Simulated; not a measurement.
# NO (quartet): one geometry, many settings at distance N1–O2 = 3.045 Å

What do other methods and options give for NO (quartet) at this geometry, and how long do they take?

Computed with an electronic-structure code, Gaussian basis. Level: the settings change from run to run.

17 further runs of the same task are left out: 12 that didn't finish, 5 set aside as unsound or not needed.

## Step 1: The geometry

The geometry derives from a PBE0/def2-TZVP stationary point (not a proven minimum). One bond is set to the value named and the two fragments are kept rigid.

2 atoms, charge 0, spin multiplicity 4.

Atoms are counted from 1 here; the program's logs count them from 0.

No contacts short enough for the rule that draws bonds.

## Step 2: MRCISD+Q(3,4)/6-31G

in.yaml

```yaml
crystal:
  periodic: [false, false, false]
  atoms:
    - {symbol: N, position_ang: [0.000000, 0.000000, 0.000000]}
    - {symbol: O, position_ang: [0.000000, 0.000000, 3.045000]}
basis:
  gaussian: {orbitals: 6-31G}
magnetization: {spin_polarized: false, initial_magnetization: 3}
hamiltonian: {pseudopotentials: {relativity: none}}
correlation: {method: fic_mrcisd_q, electrons: valence, active_space: {window: {electrons: 3, orbitals: 4}}}
```

Command:

```sh
dft run in.yaml --threads 1 --pin off --events-out ev --progress --plain --max-ram 2393MiB
```

The log of the run, cut to the lines that bear on the results:

```text
Functional definition: HF
  name "HF"
  cite "Fock, Z. Phys. 61, 126 (1930) doi:10.1007/BF01340294"
  parent pbe
[...]
210 factors; integrals over basis functions are off by at most 1.0e-4 eV
[...]
mean field -3511.30663012 eV, -129.0381386079 hartree, gradient 5.4e-6 eV, S^2 3.750000; 27 other end points of the search recorded, 0 dependent functions left out
reference -3511.30663012 eV, -129.0381386079 hartree; 9, 6 occupied and 9, 12 virtual orbitals, 210 factors
state -3511.30663012 eV, -129.0381386079 hartree
contracted CI cycle   1: correlation 0.00000000 eV, 0.0000000000 hartree, residual 1.55e1 eV
contracted CI cycle   2: correlation -2.97731486 eV, -0.1094143030 hartree, residual 2.85e0 eV
contracted CI cycle   3: correlation -3.12831738 eV, -0.1149635432 hartree, residual 9.64e-1 eV
contracted CI cycle   4: correlation -3.16461056 eV, -0.1162972932 hartree, residual 8.53e-1 eV
contracted CI cycle   5: correlation -3.21693525 eV, -0.1182201898 hartree, residual 1.07e0 eV
contracted CI cycle   6: correlation -3.24628294 eV, -0.1192986978 hartree, residual 4.37e-1 eV
contracted CI cycle   7: correlation -3.24946873 eV, -0.1194157733 hartree, residual 1.05e-1 eV
contracted CI cycle   8: correlation -3.24965124 eV, -0.1194224803 hartree, residual 2.94e-2 eV
contracted CI cycle   9: correlation -3.24967071 eV, -0.1194231960 hartree, residual 1.66e-2 eV
contracted CI cycle  10: correlation -3.24968118 eV, -0.1194235808 hartree, residual 9.63e-3 eV
[...]
contracted CI cycle 286: correlation -8.04666704 eV, -0.2957095596 hartree, residual 1.56e-3 eV
contracted CI cycle 287: correlation 7.43691749 eV, 0.2733016768 hartree, residual 2.35e1 eV
contracted CI cycle 288: correlation -8.04666704 eV, -0.2957095596 hartree, residual 1.56e-3 eV
contracted CI cycle 289: correlation 7.43691749 eV, 0.2733016768 hartree, residual 2.35e1 eV
contracted CI cycle 290: correlation -8.04666704 eV, -0.2957095596 hartree, residual 1.56e-3 eV
contracted CI cycle 291: correlation 7.43691749 eV, 0.2733016768 hartree, residual 2.35e1 eV
contracted CI cycle 292: correlation -8.04666704 eV, -0.2957095596 hartree, residual 1.56e-3 eV
contracted CI cycle 293: correlation 7.43691749 eV, 0.2733016768 hartree, residual 2.35e1 eV
contracted CI cycle 294: correlation -8.04666704 eV, -0.2957095596 hartree, residual 1.56e-3 eV
contracted CI cycle 295: correlation 7.43691749 eV, 0.2733016768 hartree, residual 2.35e1 eV
contracted CI cycle 296: correlation -8.04666704 eV, -0.2957095596 hartree, residual 1.56e-3 eV
contracted CI cycle 297: correlation 7.43691749 eV, 0.2733016768 hartree, residual 2.35e1 eV
contracted CI cycle 298: correlation -8.04666704 eV, -0.2957095596 hartree, residual 1.56e-3 eV
contracted CI cycle 299: correlation 7.43691749 eV, 0.2733016768 hartree, residual 2.35e1 eV
contracted CI cycle 300: correlation -8.04666704 eV, -0.2957095596 hartree, residual 1.56e-3 eV
state -3507.18890421 eV, -128.8868149717 hartree; corrected -3524.00913198 eV, -129.5049469411 hartree
state -3511.30663012 eV, -129.0381386079 hartree; corrected -3514.89165653 eV, -129.1698858983 hartree
WARN: 1 active orbitals are nearly empty or full. The corrections depend on them more than the energy does, and are more stable in an active space without them
Total energy: -3514.89165653 eV, -129.1698858983 hartree
```

Run time: 3.9 s. Hardware: 1 thread of Arm Neoverse V2, shared host.

From the report: 2 determinants; active occupations 1.00, 1.00, 1.00, 0.00. The report marks this result as in doubt.

## Step 3: HF/6-31G

in.yaml

```yaml
crystal:
  periodic: [false, false, false]
  atoms:
    - {symbol: N, position_ang: [0.000000, 0.000000, 0.000000]}
    - {symbol: O, position_ang: [0.000000, 0.000000, 3.045000]}
basis:
  gaussian: {orbitals: 6-31G}
magnetization: {spin_polarized: true, initial_magnetization: 3}
hamiltonian: {xc: hf, pseudopotentials: {relativity: none}}
output: {orbitals: {seedname: orbitals}}
```

Launched as before.

The log of the run, cut to the lines that bear on the results:

```text
Functional definition: HF
  name "HF"
  cite "Fock, Z. Phys. 61, 126 (1930) doi:10.1007/BF01340294"
  parent pbe
[...]
210 factors; integrals over basis functions are off by at most 1.0e-4 eV
[...]
mean field -3513.59181182 eV, -129.1221174862 hartree, gradient 2.6e-6 eV, S^2 4.750113; 12 other end points of the search recorded, 0 dependent functions left out
reference -3513.59181182 eV, -129.1221174862 hartree; 9, 6 occupied and 9, 12 virtual orbitals, 210 factors
Total energy: -3513.59181182 eV, -129.1221174862 hartree
```

Wall time 0.3 s (1 thread of Arm Neoverse V2, shared host).

From the report: ⟨S²⟩ of the determinant 4.750 (pure quartet: 3.75). The determinant is far from a pure spin state, so its energy mixes those of several spin states (harmless only where they are near-degenerate, as at dissociation).

## Step 4: MRCISD+Q(relaxed)(5,7)/6-31G*

in.yaml

```yaml
crystal:
  periodic: [false, false, false]
  atoms:
    - {symbol: N, position_ang: [0.000000, 0.000000, 0.000000]}
    - {symbol: O, position_ang: [0.000000, 0.000000, 3.045000]}
basis:
  gaussian: {orbitals: "6-31G*"}
magnetization: {spin_polarized: false, initial_magnetization: 3}
correlation: {method: fic_mrcisd_q_relaxed, electrons: outside_noble_gas, active_space: {window: {electrons: 5, orbitals: 7}}}
accuracy: high
scf: {lower_state_search: off}
```

Launched as before.

The log of the run, cut to the lines that bear on the results:

```text
Functional definition: HF
  name "HF"
  cite "Fock, Z. Phys. 61, 126 (1930) doi:10.1007/BF01340294"
  parent pbe
[...]
440 factors; integrals over basis functions are off by at most 2.7e-9 eV
[...]
mean field -3507.23258313 eV, -128.8884201423 hartree, gradient 9.5e-9 eV, S^2 3.750000; 0 other end points of the search recorded, 0 dependent functions left out
reference -3507.23258313 eV, -128.8884201423 hartree; 9, 6 occupied and 21, 24 virtual orbitals, 440 factors
state -3514.76301190 eV, -129.1651582952 hartree
contracted CI cycle   1: correlation 0.00000000 eV, 0.0000000000 hartree, residual 2.30e1 eV
contracted CI cycle   2: correlation -5.27318219 eV, -0.1937858712 hartree, residual 2.06e0 eV
contracted CI cycle   3: correlation -5.32480449 eV, -0.1956829558 hartree, residual 4.23e-1 eV
contracted CI cycle   4: correlation -5.32679683 eV, -0.1957561728 hartree, residual 1.83e-1 eV
[...]
contracted CI cycle  10: correlation -5.32730326 eV, -0.1957747838 hartree, residual 9.52e-4 eV
contracted CI cycle  11: correlation -5.32730327 eV, -0.1957747843 hartree, residual 4.83e-4 eV
contracted CI cycle  12: correlation -5.32730327 eV, -0.1957747844 hartree, residual 2.14e-4 eV
contracted CI cycle  13: correlation -5.32730328 eV, -0.1957747844 hartree, residual 8.81e-5 eV
contracted CI cycle  14: correlation -5.32730328 eV, -0.1957747844 hartree, residual 3.88e-5 eV
contracted CI cycle  15: correlation -5.32730328 eV, -0.1957747844 hartree, residual 1.36e-5 eV
contracted CI cycle  16: correlation -5.32730328 eV, -0.1957747844 hartree, residual 4.78e-6 eV
contracted CI cycle  17: correlation -5.32730328 eV, -0.1957747844 hartree, residual 2.39e-6 eV
state -3514.76301190 eV, -129.1651582952 hartree; corrected -3520.40698038 eV, -129.3725703114 hartree
Total energy: -3520.40698038 eV, -129.3725703114 hartree
Checks for a lower state left out: stability, starts, cluster_reference, orbital_swaps, neighbouring_geometries, increment
```

Run time: 2.3 s. Hardware: 1 thread of Arm Neoverse V2, shared host.

From the report: 115 determinants; active occupations 1.06, 1.01, 1.00, 0.99, 0.94, 0.00, 0.00.

## Step 5: NEVPT4(SD)(3,8)/6-31G

in.yaml

```yaml
crystal:
  periodic: [false, false, false]
  atoms:
    - {symbol: N, position_ang: [0.000000, 0.000000, 0.000000]}
    - {symbol: O, position_ang: [0.000000, 0.000000, 3.045000]}
basis:
  gaussian: {orbitals: 6-31G}
magnetization: {spin_polarized: false, initial_magnetization: 3}
correlation: {method: fic_nevpt4_sd, electrons: valence, active_space: {window: {electrons: 3, orbitals: 8}}}
```

The command is unchanged.

The log of the run, cut to the lines that bear on the results:

```text
Functional definition: HF
  name "HF"
  cite "Fock, Z. Phys. 61, 126 (1930) doi:10.1007/BF01340294"
  parent pbe
[...]
210 factors; integrals over basis functions are off by at most 1.0e-4 eV
[...]
mean field -3511.30663012 eV, -129.0381386079 hartree, gradient 5.4e-6 eV, S^2 3.750000; 27 other end points of the search recorded, 0 dependent functions left out
reference -3511.30663012 eV, -129.0381386079 hartree; 9, 6 occupied and 9, 12 virtual orbitals, 210 factors
state -3511.60089748 eV, -129.0489527338 hartree
state -3511.60089748 eV, -129.0489527338 hartree; corrected -3514.41075945 eV, -129.1522132566 hartree
state -3510.98271418 eV, -129.0262349166 hartree
state -3510.98271418 eV, -129.0262349166 hartree; corrected -3514.01006149 eV, -129.1374878780 hartree
state -3511.60089748 eV, -129.0489527338 hartree; corrected -3514.41075945 eV, -129.1522132566 hartree
state -3507.28265722 eV, -128.8902603313 hartree
state -3507.28265722 eV, -128.8902603313 hartree; corrected -3513.25729342 eV, -129.1098241620 hartree
state -3511.60089748 eV, -129.0489527338 hartree; corrected -3514.41075945 eV, -129.1522132566 hartree
the orbitals are reached from a further start. From the first start the search ends at -3511.60089664 eV, -129.0489527028 hartree
WARN: 2 active orbitals are nearly empty or full. The corrections depend on them more than the energy does, and are more stable in an active space without them
Total energy: -3514.41075945 eV, -129.1522132566 hartree
```

It took 13 s on 1 thread of Arm Neoverse V2, shared host; peak memory 0.25 GiB.

From the report: 56 determinants; active occupations 1.00, 1.00, 1.00, 0.00, 0.00, 0.00, 0.00, 0.00. The report marks this result as in doubt.

## Step 6: MP2 on UHF/6-31++G**

in.yaml

```yaml
crystal:
  periodic: [false, false, false]
  atoms:
    - {symbol: N, position_ang: [0.000000, 0.000000, 0.000000]}
    - {symbol: O, position_ang: [0.000000, 0.000000, 3.045000]}
basis:
  gaussian: {orbitals: "6-31++G**"}
magnetization: {spin_polarized: true, initial_magnetization: 3}
correlation: {method: mp2, electrons: valence}
accuracy: high
scf: {lower_state_search: off}
output: {forces: true}
```

Same command.

The log of the run, cut to the lines that bear on the results:

```text
Functional definition: HF
  name "HF"
  cite "Fock, Z. Phys. 61, 126 (1930) doi:10.1007/BF01340294"
  parent pbe
[...]
591 factors; integrals over basis functions are off by at most 2.6e-9 eV
[...]
mean field -3513.33170904 eV, -129.1125588856 hartree, gradient 1.4e-8 eV, S^2 4.764689; 0 other end points of the search recorded, 0 dependent functions left out
2 core orbitals not correlated: weight in the atoms' cores, before any rotation towards them, 1.000 or more for the frozen orbitals, at most 0.000 for the correlated occupied ones
reference -3513.33170904 eV, -129.1125588856 hartree; 7, 4 occupied and 29, 32 virtual orbitals, 591 factors
second order -4.55306350 eV of doubles, -0.00000000 eV of singles
[...]
Total energy: -3517.88477254 eV, -129.2798808830 hartree
Atom 0 at     0.000000     0.000000     0.000000 Å, force    -0.000000    -0.000000     0.038150 eV/Å
Atom 1 at     0.000000     0.000000     3.045000 Å, force     0.000000     0.000000    -0.038150 eV/Å
Dipole moment:     0.000000    -0.000000    -0.008065 e Å
Checks for a lower state left out: starts, cluster_reference, orbital_swaps, neighbouring_geometries, increment
```

It took 0.51 s on 1 thread of Arm Neoverse V2, shared host.

From the report: ⟨S²⟩ of the determinant 4.765 (pure quartet: 3.75). The determinant is far from a pure spin state, so its energy mixes those of several spin states (harmless only where they are near-degenerate, as at dissociation).

(Continued in part 2 of 2.)
